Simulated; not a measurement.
According to DFT-r²SCAN with PAW potentials, SnSe in the orthorhombic phase (Pnma; Sn on 4c, Se on 4c) relaxes to a = 11.688 Å, b = 4.126 Å, c = 4.694 Å. Sn has 3 nearest neighbours from 2.76 Å (trigonal pyramidal); Se has 3 nearest neighbours from 2.76 Å (trigonal pyramidal). Against the elements it lies at -0.45 eV/atom, with no fitted shifts.

It is gapped at this level: 1.01 eV (indirect).

Measured, for comparison: gap (eV) 0.91 [compiled measured gap; temperature not stated; as given in Manish Kothakonda, Aaron D. Kaplan, Eric B. Isaacs et al., ACS Materials Au (2022), arXiv:2208.02841] against 1.01 (no spin–orbit coupling). The calculation is for a static lattice.

The r²SCAN relaxation kept the symmetry of its start. A crystal of weakly bound layers computed without a dispersion correction: the cell and the soft elastic constants depend strongly on that. The references are the lowest solids computed at this level, not always the standard phases. Spin–orbit coupling is left out wherever it is not named.

Potentials: the earlier of the program's two PAW sets. The files were generated under PBE; for other functionals the program regenerates the frozen cores, and for LDA and PBEsol the local potential too.
